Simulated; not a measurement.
# C2H5F2NO: reading failed and doubtful runs

Aim: try 3 inputs for C2H5F2NO as typed, read how each ends, and find what has to change.

Program: an electronic-structure code, Gaussian basis. Level of theory: the settings change from run to run. These are calculated values, not measurements.

## (1) The relaxed structure

The geometry comes from an earlier relaxation with PBE0-D4 in a triple-zeta def2 set; it is a stationary point, not always the lowest conformer.

SMILES `NC(F)OCF`, 11 atoms, charge 0, spin multiplicity 1.

Atoms are counted from 1 here; the program's logs count them from 0.

Bond lengths: N1–C2 1.395 Å, N1–H7 1.009 Å, N1–H8 1.012 Å, C2–F3 1.407 Å, C2–O4 1.384 Å, C2–H9 1.093 Å, O4–C5 1.379 Å, C5–F6 1.376 Å, C5–H10 1.093 Å, C5–H11 1.090 Å. Angles: C2–N1–H7 111.8°, C2–N1–H8 111.3°, H7–N1–H8 110.6°, N1–C2–F3 112.9°, N1–C2–O4 107.7°, N1–C2–H9 111.5°, F3–C2–O4 107.5°, F3–C2–H9 104.9°, O4–C2–H9 112.4°, C2–O4–C5 115.3°, O4–C5–F6 110.4°, O4–C5–H10 112.0°, O4–C5–H11 106.7°, F6–C5–H10 107.3°, F6–C5–H11 108.3°, H10–C5–H11 112.1°.

## (2) Try 1

Contents of in.yaml:

```yaml
crystal:
  periodic: [false, false, false]
  atoms:
    - {symbol: N, position_ang: [-0.004132, -1.846916, -0.470830]}
    - {symbol: C, position_ang: [0.279977, -0.620889, 0.130346]}
    - {symbol: F, position_ang: [1.605468, -0.200414, -0.083092]}
    - {symbol: O, position_ang: [-0.552668, 0.328073, -0.435869]}
    - {symbol: C, position_ang: [-0.489215, 1.581956, 0.133424]}
    - {symbol: F, position_ang: [-1.098155, 1.580868, 1.367329]}
    - {symbol: H, position_ang: [0.588856, -2.583263, -0.117523]}
    - {symbol: H, position_ang: [0.065246, -1.787627, -1.478638]}
    - {symbol: H, position_ang: [0.174063, -0.673332, 1.217423]}
    - {symbol: H, position_ang: [0.542231, 1.912913, 0.279579]}
    - {symbol: H, position_ang: [-1.046171, 2.251931, -0.521550]}
basis:
  gaussian: {orbitals: pcseg-2}
hamiltonian: {xc: {name: PBE0}, dispersion: rvv10}
scf: {lower_state_search: off}
```

Launch:

```sh
dft run in.yaml --threads 4 --pin off --events-out ev --progress --plain --max-ram 10444MiB
```

Log:

```text
Error: inconsistent input (hamiltonian.dispersion, hamiltonian.xc): `dispersion: rvv10` has no transferable b for PBE exchange — Sabatini et al. (2013) fitted b=6.3 to rPW86, and the PBE refits of Peng & Perdew (2017) are task-dependent (b=6.6 S22 / b=10.0 layered). Use `xc: {exchange: rpw86, correlation: pbe}` for the original rVV10 or `xc: r2scan` for the r²SCAN+rVV10 pairing
```

Wall time 0.05 s (4 threads of Intel Xeon Platinum 8488C, shared host).

**Diagnosis.** Refused before any calculation. The dispersion term doesn't go with the functional. Fix: leave the dispersion key out, or pick one that has parameters for this functional.

## (3) Try 2

Contents of in.yaml:

```yaml
crystal:
  periodic: [false, false, false]
  atoms:
    - {symbol: N, position_ang: [-0.004132, -1.846916, -0.470830]}
    - {symbol: C, position_ang: [0.279977, -0.620889, 0.130346]}
    - {symbol: F, position_ang: [1.605468, -0.200414, -0.083092]}
    - {symbol: O, position_ang: [-0.552668, 0.328073, -0.435869]}
    - {symbol: C, position_ang: [-0.798155, 1.630868, 1.667329]}
    - {symbol: F, position_ang: [-1.098155, 1.580868, 1.367329]}
    - {symbol: H, position_ang: [0.588856, -2.583263, -0.117523]}
    - {symbol: H, position_ang: [0.065246, -1.787627, -1.478638]}
    - {symbol: H, position_ang: [0.174063, -0.673332, 1.217423]}
    - {symbol: H, position_ang: [0.542231, 1.912913, 0.279579]}
    - {symbol: H, position_ang: [-1.046171, 2.251931, -0.521550]}
basis:
  gaussian: {orbitals: def2-TZVPP, nuclear_model: gaussian}
total_charge: -1
magnetization: {spin_polarized: true, initial_magnetization: 1}
hamiltonian: {xc: {name: PBEsol}, pseudopotentials: {relativity: none}}
```

Same command.

Log:

```text
Functional definition: PBEsol
  name "PBEsol"
  cite "Perdew et al., Phys. Rev. Lett. 100, 136406 (2008) doi:10.1103/PhysRevLett.100.136406"
  cite "Perdew, Burke & Ernzerhof, Phys. Rev. Lett. 77, 3865 (1996) doi:10.1103/PhysRevLett.77.3865"
  parent pbesol
  exchange = pbesol_x
  correlation = pbesol_c
1273 factors; their error is unknown
mean field evaluation 1: about -10793.8625 eV, gradient 1.0e2 eV
mean field evaluation 2: about -10670.7486 eV, gradient 1.7e2 eV
mean field evaluation 4: about -10812.6024 eV, gradient 2.4e1 eV
mean field evaluation 8: about -10815.5168 eV, gradient 6.2e-1 eV
mean field evaluation 16: about -10815.4976 eV, gradient 4.7e-3 eV
mean field -10815.49757335 eV, -397.4622048129 hartree, gradient 5.9e-5 eV, S^2 0.753634; 1 other end points of the search recorded, 0 dependent functions left out
reference -10815.49761532 eV, -397.4622063553 hartree; 26, 25 occupied and 230, 231 virtual orbitals, 1273 factors
Total energy: -10815.49761532 eV, -397.4622063553 hartree
```

Wall time 3.5 s (4 threads of Intel Xeon Platinum 8488C, shared host).

Diagnosis: The run converged, but a converged run isn't a right one. One atom was put on top of another. The shortest distance is 0.43 Å (C5–F6), against 1.01 Å in the relaxed molecule. It also asks for charge -1 and multiplicity 2, another species or state than the molecule above. Its energy is no property of the relaxed molecule. Cure: restore the atom's position, and set charge and spin to those of the species named.

## (4) Try 3

Contents of in.yaml:

```yaml
crystal:
  periodic: [false, false, false]
  atoms:
    - {symbol: N, position_ang: [-0.004132, -1.846916, -0.470830]}
    - {symbol: C, position_ang: [0.279977, -0.620889, 0.130346]}
    - {symbol: F, position_ang: [1.605468, -0.200414, -0.083092]}
    - {symbol: O, position_ang: [-0.552668, 0.328073, -0.435869]}
    - {symbol: C, position_ang: [-0.489215, 1.581956, 0.133424]}
    - {symbol: F, position_ang: [-1.098155, 1.580868, 1.367329]}
    - {symbol: H, position_ang: [0.588856, -2.583263, -0.117523]}
    - {symbol: H, position_ang: [0.065246, -1.787627, -1.478638]}
    - {symbol: H, position_ang: [0.174063, -0.673332, 1.217423]}
    - {symbol: H, position_ang: [0.542231, 1.912913, 0.279579]}
    - {symbol: H, position_ang: [-1.046171, 2.251931, -0.521550]}
basis:
  gaussian: {orbitals: def2-TZVPP}
hamiltonian: {xc: {name: PBE0}, dispersion: rvv10}
scf: {lower_state_search: full}
```

The command is unchanged.

Log:

```text
Error: inconsistent input (hamiltonian.dispersion, hamiltonian.xc): `dispersion: rvv10` has no transferable b for PBE exchange — Sabatini et al. (2013) fitted b=6.3 to rPW86, and the PBE refits of Peng & Perdew (2017) are task-dependent (b=6.6 S22 / b=10.0 layered). Use `xc: {exchange: rpw86, correlation: pbe}` for the original rVV10 or `xc: r2scan` for the r²SCAN+rVV10 pairing
```

Wall time 0.05 s (4 threads of Intel Xeon Platinum 8488C, shared host).

Diagnosis: The program refused the input. The dispersion term doesn't go with the functional. Fix: leave the dispersion key out, or pick one that has parameters for this functional.

## (5) Summary

```csv
try,level,ended,cause,time
1,PBE0/pcseg-2,refused,the dispersion term doesn't go with the functional,0.05 s
2,PBEsol/def2-TZVPP,converged,one atom was put on top of another,3.5 s
3,PBE0/def2-TZVPP,refused,the dispersion term doesn't go with the functional,0.05 s
```

2 refused, 1 converged. A refusal costs next to no computing time. The dangerous case is the input that converges on a wrong geometry, charge, spin, basis or grid: often only a look at the input shows it.
